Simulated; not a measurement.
With DFT-PBE with PAW potentials, Rb in the bcc (W type) structure (Im-3m) relaxes to a = 5.671 Å.

Electronic character: metallic (no gap).

Measured, for comparison: a (Å) 5.576 [static lattice; 0 K; as given in Gábor I. Csonka, John P. Perdew, Adrienn Ruzsinszky et al., Physical Review B (2009), arXiv:0903.4037] against 5.671. The calculation is for a static lattice.

Symmetry was held in the PBE relaxation. Scalar-relativistic: spin–orbit coupling is off unless named, which matters more the heavier the elements.

Potentials: the later of the program's two PAW sets.
